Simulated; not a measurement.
# C₂H₆ with N₂: structure and interaction energy, part 2 of 4

Gaussian basis. The steps go on from the part before.

**8. wB97X-V/def2-TZVPPD**

The inputs:

ab/in.yaml

```yaml
crystal:
  periodic: [false, false, false]
  atoms:
    - {symbol: C, position_ang: [-0.370923, -0.726338, -0.525760]}
    - {symbol: C, position_ang: [0.207911, 0.610218, -0.955363]}
    - {symbol: H, position_ang: [0.350043, -1.305992, 0.055839]}
    - {symbol: H, position_ang: [-1.262239, -0.594920, 0.092598]}
    - {symbol: H, position_ang: [-0.657375, -1.331859, -1.388898]}
    - {symbol: H, position_ang: [-0.512614, 1.186690, -1.540375]}
    - {symbol: H, position_ang: [1.100602, 0.478363, -1.571398]}
    - {symbol: H, position_ang: [0.490895, 1.219728, -0.093818]}
    - {symbol: N, position_ang: [0.682310, -0.177651, 3.015233]}
    - {symbol: N, position_ang: [-0.028510, 0.641462, 2.911943]}
basis:
  gaussian: {orbitals: "def2-TZVPPD.json"}
hamiltonian: {xc: {name: wB97X-V}}
```

a/in.yaml

```yaml
crystal:
  periodic: [false, false, false]
  atoms:
    - {symbol: C, position_ang: [-0.370923, -0.726338, -0.525760]}
    - {symbol: C, position_ang: [0.207911, 0.610218, -0.955363]}
    - {symbol: H, position_ang: [0.350043, -1.305992, 0.055839]}
    - {symbol: H, position_ang: [-1.262239, -0.594920, 0.092598]}
    - {symbol: H, position_ang: [-0.657375, -1.331859, -1.388898]}
    - {symbol: H, position_ang: [-0.512614, 1.186690, -1.540375]}
    - {symbol: H, position_ang: [1.100602, 0.478363, -1.571398]}
    - {symbol: H, position_ang: [0.490895, 1.219728, -0.093818]}
basis:
  gaussian:
    orbitals: "def2-TZVPPD.json"
    ghost_atoms:
      - {symbol: N, position_ang: [0.682310, -0.177651, 3.015233]}
      - {symbol: N, position_ang: [-0.028510, 0.641462, 2.911943]}
hamiltonian: {xc: {name: wB97X-V}}
```

b/in.yaml

```yaml
crystal:
  periodic: [false, false, false]
  atoms:
    - {symbol: N, position_ang: [0.682310, -0.177651, 3.015233]}
    - {symbol: N, position_ang: [-0.028510, 0.641462, 2.911943]}
basis:
  gaussian:
    orbitals: "def2-TZVPPD.json"
    ghost_atoms:
      - {symbol: C, position_ang: [-0.370923, -0.726338, -0.525760]}
      - {symbol: C, position_ang: [0.207911, 0.610218, -0.955363]}
      - {symbol: H, position_ang: [0.350043, -1.305992, 0.055839]}
      - {symbol: H, position_ang: [-1.262239, -0.594920, 0.092598]}
      - {symbol: H, position_ang: [-0.657375, -1.331859, -1.388898]}
      - {symbol: H, position_ang: [-0.512614, 1.186690, -1.540375]}
      - {symbol: H, position_ang: [1.100602, 0.478363, -1.571398]}
      - {symbol: H, position_ang: [0.490895, 1.219728, -0.093818]}
hamiltonian: {xc: {name: wB97X-V}}
```

Each run has its own folder and the same command.

On the command line:

```bash
> dft run in.yaml --threads 4 --pin off --events-out ev --progress --plain --max-ram 9574MiB
```

ab printed (excerpt; [...] marks lines left out):

```text
Functional definition: wB97X-V
  name "wB97X-V"
  cite "Mardirossian & Head-Gordon, Phys. Chem. Chem. Phys. 16, 9904 (2014) doi:10.1039/C3CP54374A"
  cite "Becke, J. Chem. Phys. 107, 8554 (1997) doi:10.1063/1.475007"
  cite "Vydrov & Van Voorhis, J. Chem. Phys. 133, 244103 (2010) doi:10.1063/1.3521275"
[...]
      + integral(e_c_pw_opposite_spin*poly(b97_u_opposite, cos0, cos1)) + vv10(b, c)
1060 factors; their error is unknown
328 factors; integrals over basis functions are off by at most 1.5e-5 eV
[...]
mean field -5153.09761288 eV, -189.3728443782 hartree, gradient 5.2e-5 eV, S^2 0.000000; 0 other end points of the search recorded, 0 dependent functions left out
reference -5153.09761082 eV, -189.3728443026 hartree; 16, 16 occupied and 234, 234 virtual orbitals, 1060 factors
Total energy: -5153.09761082 eV, -189.3728443026 hartree
```

a printed (excerpt; [...] marks lines left out):

```text
[... 5 set-up lines as earlier in the session ...]
[...]
      + integral(e_c_pw_opposite_spin*poly(b97_u_opposite, cos0, cos1)) + vv10(b, c)
1056 factors; their error is unknown
322 factors; integrals over basis functions are off by at most 3.9e-5 eV
[...]
mean field -2172.31819944 eV, -79.8312213791 hartree, gradient 7.5e-6 eV, S^2 0.000000; 0 other end points of the search recorded, 0 dependent functions left out
reference -2172.31819772 eV, -79.8312213159 hartree; 9, 9 occupied and 241, 241 virtual orbitals, 1056 factors
Total energy: -2172.31819772 eV, -79.8312213159 hartree
```

Log of b (excerpt; [...] marks lines left out):

```text
[... 5 set-up lines as earlier in the session ...]
[...]
      + integral(e_c_pw_opposite_spin*poly(b97_u_opposite, cos0, cos1)) + vv10(b, c)
982 factors; their error is unknown
326 factors; integrals over basis functions are off by at most 1.8e-5 eV
[...]
mean field -2980.74972615 eV, -109.5405320114 hartree, gradient 3.0e-5 eV, S^2 0.000000; 0 other end points of the search recorded, 0 dependent functions left out
reference -2980.74972480 eV, -109.5405319618 hartree; 7, 7 occupied and 243, 243 virtual orbitals, 982 factors
Total energy: -2980.74972480 eV, -109.5405319618 hartree
```

They took 3.3 s (ab), 2.8 s (a), 2.3 s (b) on 4 threads of Intel Xeon Platinum 8488C, shared host.

Interaction energy, ab − a − b: -30 meV.

**9. wB97M-V/def2-TZVPPD**

Each input of step 8 (ab, a, b) changes in the same lines:

```diff
-hamiltonian: {xc: {name: wB97X-V}}
+hamiltonian: {xc: {name: wB97M-V}}
```

The same command starts each run, in its folder.

On the command line:

```bash
> dft run in.yaml --threads 4 --pin off --events-out ev --progress --plain --max-ram 9574MiB
```

Output in ab (excerpt; [...] marks lines left out):

```text
Functional definition: wB97M-V
  name "wB97M-V"
  cite "Mardirossian & Head-Gordon, J. Chem. Phys. 144, 214110 (2016) doi:10.1063/1.4952647"
[... 2 set-up lines as earlier in the session ...]
  # Of w^i u^j: cxij and so on, Table III.
[...]
  gx(w, u) = 1 - cx + cx01*u + cx10*w
[...]
      + integral(e_c_pw_mod_opposite_spin*gos(b97_w_opposite, b97_u_opposite)) + vv10(b, c)
1060 factors; their error is unknown
328 factors; integrals over basis functions are off by at most 1.5e-5 eV
[...]
mean field -5152.43027173 eV, -189.3483200433 hartree, gradient 1.6e-5 eV, S^2 0.000000; 0 other end points of the search recorded, 0 dependent functions left out
reference -5152.43032463 eV, -189.3483219876 hartree; 16, 16 occupied and 234, 234 virtual orbitals, 1060 factors
Total energy: -5152.43032463 eV, -189.3483219876 hartree
```

a printed (excerpt; [...] marks lines left out):

```text
[... 5 set-up lines as earlier in the session ...]
  # Of w^i u^j: cxij and so on, Table III.
[...]
  gx(w, u) = 1 - cx + cx01*u + cx10*w
[...]
      + integral(e_c_pw_mod_opposite_spin*gos(b97_w_opposite, b97_u_opposite)) + vv10(b, c)
1056 factors; their error is unknown
322 factors; integrals over basis functions are off by at most 3.9e-5 eV
[...]
mean field -2171.32601718 eV, -79.7947593538 hartree, gradient 1.9e-5 eV, S^2 0.000000; 0 other end points of the search recorded, 0 dependent functions left out
reference -2171.32606240 eV, -79.7947610156 hartree; 9, 9 occupied and 241, 241 virtual orbitals, 1056 factors
Total energy: -2171.32606240 eV, -79.7947610156 hartree
```

Log of b (excerpt; [...] marks lines left out):

```text
[... 5 set-up lines as earlier in the session ...]
  # Of w^i u^j: cxij and so on, Table III.
[...]
  gx(w, u) = 1 - cx + cx01*u + cx10*w
[...]
      + integral(e_c_pw_mod_opposite_spin*gos(b97_w_opposite, b97_u_opposite)) + vv10(b, c)
982 factors; their error is unknown
326 factors; integrals over basis functions are off by at most 1.8e-5 eV
[...]
mean field -2981.07873272 eV, -109.5526227797 hartree, gradient 2.0e-5 eV, S^2 0.000000; 0 other end points of the search recorded, 0 dependent functions left out
reference -2981.07876731 eV, -109.5526240510 hartree; 7, 7 occupied and 243, 243 virtual orbitals, 982 factors
Total energy: -2981.07876731 eV, -109.5526240510 hartree
```

They took 3.1 s (ab), 3.5 s (a), 2.2 s (b) on 4 threads of Intel Xeon Platinum 8488C, shared host; peak memory 0.71 GiB.

E(ab) − E(a) − E(b) = -25 meV.

**10. B2PLYP/def2-TZVPPD**

Each input of step 9 (ab, a, b) changes in the same lines:

```diff
-hamiltonian: {xc: {name: wB97M-V}}
+hamiltonian: {xc: {name: B2PLYP}}
```

One command serves all of them, each in its own folder.

On the command line:

```bash
> dft run in.yaml --threads 4 --pin off --events-out ev --progress --plain --max-ram 9574MiB
```

Output in ab (excerpt; [...] marks lines left out):

```text
Functional definition: B2PLYP
  name "B2PLYP"
  cite "Grimme, J. Chem. Phys. 124, 034108 (2006) doi:10.1063/1.2148954"
[... 2 set-up lines as earlier in the session ...]
[...]
1457 factors; integrals over basis functions are off by at most 8.1e-4 eV
[...]
mean field -5143.84158001 eV, -189.0326914442 hartree, gradient 2.5e-6 eV, S^2 0.000000; 0 other end points of the search recorded, 0 dependent functions left out
4 core orbitals not correlated: weight in the atoms' cores, before any rotation towards them, 1.000 or more for the frozen orbitals, at most 0.000 for the correlated occupied ones
reference -5143.84175250 eV, -189.0326977832 hartree; 12, 12 occupied and 234, 234 virtual orbitals, 1457 factors
second order -24.70729995 eV of doubles, -0.00000000 eV of singles
Total energy: -5150.51272349 eV, -189.2778514452 hartree
```

a printed (excerpt; [...] marks lines left out):

```text
[... 5 set-up lines as earlier in the session ...]
[...]
1457 factors; integrals over basis functions are off by at most 8.1e-4 eV
[...]
mean field -2167.49225993 eV, -79.6538713732 hartree, gradient 4.3e-6 eV, S^2 0.000000; 0 other end points of the search recorded, 0 dependent functions left out
2 core orbitals not correlated: weight in the atoms' cores, before any rotation towards them, 1.000 or more for the frozen orbitals, at most 0.000 for the correlated occupied ones
reference -2167.49240537 eV, -79.6538767180 hartree; 7, 7 occupied and 241, 241 virtual orbitals, 1457 factors
second order -12.09881959 eV of doubles, -0.00000000 eV of singles
Total energy: -2170.75908666 eV, -79.7739250412 hartree
```

Log of b (excerpt; [...] marks lines left out):

```text
[... 5 set-up lines as earlier in the session ...]
[...]
1463 factors; integrals over basis functions are off by at most 8.1e-4 eV
[...]
mean field -2976.36422778 eV, -109.3793679187 hartree, gradient 9.6e-6 eV, S^2 0.000000; 0 other end points of the search recorded, 0 dependent functions left out
2 core orbitals not correlated: weight in the atoms' cores, before any rotation towards them, 1.000 or more for the frozen orbitals, at most 0.000 for the correlated occupied ones
reference -2976.36432584 eV, -109.3793715223 hartree; 5, 5 occupied and 243, 243 virtual orbitals, 1463 factors
second order -12.54826469 eV of doubles, -0.00000000 eV of singles
Total energy: -2979.75235730 eV, -109.5038793822 hartree
```

Times: 3 s (ab), 2.7 s (a), 2.2 s (b) on 4 threads of Intel Xeon Platinum 8488C, shared host; peak memory 0.64 GiB.

E(ab) − E(a) − E(b) = -1 meV.

**11. BLYP-D4/def2-TZVPPD**

The same edit goes into each in.yaml of step 10 (ab, a, b):

```diff
-hamiltonian: {xc: {name: B2PLYP}}
+hamiltonian: {xc: {name: BLYP}, dispersion: d4}
```

Each run has its own folder and the same command.

On the command line:

```bash
> dft run in.yaml --threads 4 --pin off --events-out ev --progress --plain --max-ram 9574MiB
```

Log of ab (excerpt; [...] marks lines left out):

```text
Functional definition: BLYP
  name "BLYP"
[... 2 set-up lines as earlier in the session ...]
[...]
1060 factors; their error is unknown
[...]
mean field -5152.80925801 eV, -189.3622475324 hartree, gradient 5.9e-5 eV, S^2 0.000000; 0 other end points of the search recorded, 0 dependent functions left out
reference -5152.80963532 eV, -189.3622613981 hartree; 16, 16 occupied and 234, 234 virtual orbitals, 1060 factors
Total energy: -5153.03740980 eV, -189.3706319559 hartree
```

Output in a (excerpt; [...] marks lines left out):

```text
[... 4 set-up lines as earlier in the session ...]
[...]
1056 factors; their error is unknown
[...]
mean field -2171.51908700 eV, -79.8018545388 hartree, gradient 3.7e-5 eV, S^2 0.000000; 0 other end points of the search recorded, 0 dependent functions left out
reference -2171.51941287 eV, -79.8018665142 hartree; 9, 9 occupied and 241, 241 virtual orbitals, 1056 factors
Total energy: -2171.69149906 eV, -79.8081905651 hartree
```

Output in b (excerpt; [...] marks lines left out):

```text
[... 4 set-up lines as earlier in the session ...]
[...]
982 factors; their error is unknown
[...]
mean field -2981.31988411 eV, -109.5614849299 hartree, gradient 6.7e-5 eV, S^2 0.000000; 0 other end points of the search recorded, 0 dependent functions left out
reference -2981.32010306 eV, -109.5614929762 hartree; 7, 7 occupied and 243, 243 virtual orbitals, 982 factors
Total energy: -2981.34368462 eV, -109.5623595826 hartree
```

Wall times: 1.1 s (ab), 1.4 s (a), 0.9 s (b) on 4 threads of Intel Xeon Platinum 8488C, shared host.

E(ab) − E(a) − E(b) = -2 meV.

**12. revPBE-D4/def2-TZVPPD**

The same edit goes into each in.yaml of step 11 (ab, a, b):

```diff
-hamiltonian: {xc: {name: BLYP}, dispersion: d4}
+hamiltonian: {xc: {name: revPBE}, dispersion: d4}
```

Each run has its own folder and the same command.

On the command line:

```bash
> dft run in.yaml --threads 4 --pin off --events-out ev --progress --plain --max-ram 9574MiB
```

ab printed (excerpt; [...] marks lines left out):

```text
Functional definition: revPBE
  name "revPBE"
  cite "Zhang & Yang, Phys. Rev. Lett. 80, 890 (1998) doi:10.1103/PhysRevLett.80.890"
[... 1 set-up line as earlier in the session ...]
[...]
1060 factors; their error is unknown
[...]
mean field -5153.25250674 eV, -189.3785366227 hartree, gradient 7.9e-5 eV, S^2 0.000000; 0 other end points of the search recorded, 0 dependent functions left out
reference -5153.25256561 eV, -189.3785387860 hartree; 16, 16 occupied and 234, 234 virtual orbitals, 1060 factors
Total energy: -5153.61443648 eV, -189.3918372954 hartree
```

Output in a (excerpt; [...] marks lines left out):

```text
[... 4 set-up lines as earlier in the session ...]
[...]
1056 factors; their error is unknown
[...]
mean field -2172.31176945 eV, -79.8309850815 hartree, gradient 2.5e-5 eV, S^2 0.000000; 0 other end points of the search recorded, 0 dependent functions left out
reference -2172.31182006 eV, -79.8309869415 hartree; 9, 9 occupied and 241, 241 virtual orbitals, 1056 factors
Total energy: -2172.61423366 eV, -79.8421004362 hartree
```

Output in b (excerpt; [...] marks lines left out):

```text
[... 4 set-up lines as earlier in the session ...]
[...]
982 factors; their error is unknown
[...]
mean field -2980.96235711 eV, -109.5483460550 hartree, gradient 1.4e-5 eV, S^2 0.000000; 0 other end points of the search recorded, 0 dependent functions left out
reference -2980.96239353 eV, -109.5483473935 hartree; 7, 7 occupied and 243, 243 virtual orbitals, 982 factors
Total energy: -2981.00329126 eV, -109.5498503572 hartree
```

Wall times: 1 s (ab), 1.3 s (a), 0.8 s (b) on 4 threads of Intel Xeon Platinum 8488C, shared host.

E(ab) − E(a) − E(b) = +3 meV.

**13. B97M-V/def2-TZVPPD**

The same edit goes into each in.yaml of step 12 (ab, a, b):

```diff
-hamiltonian: {xc: {name: revPBE}, dispersion: d4}
+hamiltonian: {xc: {name: B97M-V}}
```

Each run has its own folder and the same command.

On the command line:

```bash
> dft run in.yaml --threads 4 --pin off --events-out ev --progress --plain --max-ram 9574MiB
```

Log of ab (excerpt; [...] marks lines left out):

```text
Functional definition: B97M-V
  name "B97M-V"
  cite "Mardirossian & Head-Gordon, J. Chem. Phys. 142, 074111 (2015) doi:10.1063/1.4907719"
[... 2 set-up lines as earlier in the session ...]
  # Of w^i u^j: cxij and so on, Table III.
[...]
  gx(w, u) = cx00 + cx01*u + cx02*u^2 + (cx10 + cx11*u)*w
[...]
  gos(w, u) = cos00 + cos01*u + cos03*u^3 + cos10*w + cos32*w^3*u^2
[...]
      + integral(e_c_pw_mod_opposite_spin*gos(b97_w_opposite, b97_u_opposite)) + vv10(b, c)
1060 factors; their error is unknown
[...]
mean field -5154.16599364 eV, -189.4121066469 hartree, gradient 2.8e-5 eV, S^2 0.000000; 0 other end points of the search recorded, 0 dependent functions left out
reference -5154.16605552 eV, -189.4121089210 hartree; 16, 16 occupied and 234, 234 virtual orbitals, 1060 factors
Total energy: -5154.16605552 eV, -189.4121089210 hartree
```

a printed (excerpt; [...] marks lines left out):

```text
[... 5 set-up lines as earlier in the session ...]
  # Of w^i u^j: cxij and so on, Table III.
[...]
  gx(w, u) = cx00 + cx01*u + cx02*u^2 + (cx10 + cx11*u)*w
[...]
  gos(w, u) = cos00 + cos01*u + cos03*u^3 + cos10*w + cos32*w^3*u^2
[...]
      + integral(e_c_pw_mod_opposite_spin*gos(b97_w_opposite, b97_u_opposite)) + vv10(b, c)
1056 factors; their error is unknown
[...]
mean field -2173.01126401 eV, -79.8566910323 hartree, gradient 7.3e-5 eV, S^2 0.000000; 0 other end points of the search recorded, 0 dependent functions left out
reference -2173.01131566 eV, -79.8566929305 hartree; 9, 9 occupied and 241, 241 virtual orbitals, 1056 factors
Total energy: -2173.01131566 eV, -79.8566929305 hartree
```

Output in b (excerpt; [...] marks lines left out):

```text
[... 5 set-up lines as earlier in the session ...]
  # Of w^i u^j: cxij and so on, Table III.
[...]
  gx(w, u) = cx00 + cx01*u + cx02*u^2 + (cx10 + cx11*u)*w
[...]
  gos(w, u) = cos00 + cos01*u + cos03*u^3 + cos10*w + cos32*w^3*u^2
[...]
      + integral(e_c_pw_mod_opposite_spin*gos(b97_w_opposite, b97_u_opposite)) + vv10(b, c)
982 factors; their error is unknown
[...]
mean field -2981.12916580 eV, -109.5544761611 hartree, gradient 5.6e-5 eV, S^2 0.000000; 0 other end points of the search recorded, 0 dependent functions left out
reference -2981.12920611 eV, -109.5544776425 hartree; 7, 7 occupied and 243, 243 virtual orbitals, 982 factors
Total energy: -2981.12920611 eV, -109.5544776425 hartree
```

Times: 3 s (ab), 3.1 s (a), 2 s (b) on 4 threads of Intel Xeon Platinum 8488C, shared host.

Interaction energy, ab − a − b: -26 meV.

**14. HSE06-D4/def2-TZVPPD**

Each input of step 13 (ab, a, b) changes in the same lines:

```diff
-hamiltonian: {xc: {name: B97M-V}}
+hamiltonian: {xc: hse06, dispersion: d4}
```

Each run has its own folder and the same command.

On the command line:

```bash
> dft run in.yaml --threads 4 --pin off --events-out ev --progress --plain --max-ram 9574MiB
```

Output in ab (excerpt; [...] marks lines left out):

```text
Functional definition: HSE06
  name "HSE06"
  cite "Heyd, Scuseria & Ernzerhof, J. Chem. Phys. 118, 8207 (2003) doi:10.1063/1.1564060"
  cite "Krukau, Vydrov, Izmaylov & Scuseria, J. Chem. Phys. 125, 224106 (2006) doi:10.1063/1.2404663"
  cite "Heyd & Scuseria, J. Chem. Phys. 120, 7274 (2004) doi:10.1063/1.1668634"
  cite "Ernzerhof & Perdew, J. Chem. Phys. 109, 3313 (1998) doi:10.1063/1.476928"
[...]
1060 factors; their error is unknown
114 factors; integrals over basis functions are off by at most 8.8e-7 eV
[...]
mean field -5148.07789543 eV, -189.1883731647 hartree, gradient 4.3e-5 eV, S^2 0.000000; 0 other end points of the search recorded, 0 dependent functions left out
reference -5148.07793796 eV, -189.1883747274 hartree; 16, 16 occupied and 234, 234 virtual orbitals, 1060 factors
Total energy: -5148.16030671 eV, -189.1914017231 hartree
```

a printed (excerpt; [...] marks lines left out):

```text
[... 6 set-up lines as earlier in the session ...]
[...]
1056 factors; their error is unknown
110 factors; integrals over basis functions are off by at most 7.3e-6 eV
[...]
mean field -2170.01375784 eV, -79.7465347126 hartree, gradient 6.0e-5 eV, S^2 0.000000; 0 other end points of the search recorded, 0 dependent functions left out
reference -2170.01379525 eV, -79.7465360873 hartree; 9, 9 occupied and 241, 241 virtual orbitals, 1056 factors
Total energy: -2170.06794957 eV, -79.7485262217 hartree
```

b printed (excerpt; [...] marks lines left out):

```text
[... 6 set-up lines as earlier in the session ...]
[...]
982 factors; their error is unknown
107 factors; integrals over basis functions are off by at most 9.2e-6 eV
[...]
mean field -2978.05996357 eV, -109.4416850596 hartree, gradient 3.1e-5 eV, S^2 0.000000; 0 other end points of the search recorded, 0 dependent functions left out
reference -2978.05998871 eV, -109.4416859834 hartree; 7, 7 occupied and 243, 243 virtual orbitals, 982 factors
Total energy: -2978.06726615 eV, -109.4419534244 hartree
```

They took 1.4 s (ab), 1.2 s (a), 1.1 s (b) on 4 threads of Intel Xeon Platinum 8488C, shared host.

Interaction energy, ab − a − b: -25 meV.

[end of part 2 of 4]
